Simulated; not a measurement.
Chalcopyrite AgInS₂, treated with r²SCAN+rVV10 (plane waves, PAW).

Settings: plane-wave cutoff 560 eV, 8×8×8 k mesh, Fermi–Dirac smearing 0.01 eV, no spin polarisation, scalar-relativistic PAW data made under PBE.

Cell (relaxed at this level):

AgInS2 is modelled in the tetragonal space group I-42d (No. 122), the chalcopyrite structure, Pearson symbol tI16. Cell: a = 5.867 Å, b = 5.867 Å, c = 11.266 Å, α = 90.00°, β = 90.00°, γ = 90.00°. Ag on 4a sees 4 S at 2.543 Å (tetrahedral). S on 8d is surrounded by 2 In at 2.472 Å and 2 Ag at 2.543 Å (tetrahedral). In on 4b is coordinated by 4 S at 2.472 Å (tetrahedral). (Neighbours: up to the widest gap in distance over summed covalent radii, below 1.35, at either atom; cation-cation and far metal-metal contacts left out.)
(The calculation used a cell of 8 atoms; values per cell refer to that cell.)

Task: Predict the band gap.

Result: 
- band gap: 0.78 eV (on the SCF k mesh)

Measured, for comparison: band gap 1.87 eV (temperature not stated, no zero-point or thermal correction, direct or pseudo-direct at Γ; as tabulated in Ghosh et al. (2024), arXiv:2401.16805).

Note: the relaxation could not lower the start's symmetry, so the cell can be a saddle point above a distorted one.

Spin–orbit coupling is not included.

Computed values are for the static lattice.

The result took around 23 core-minutes (rough).

The program is a quantum-chemistry and plane-wave code.
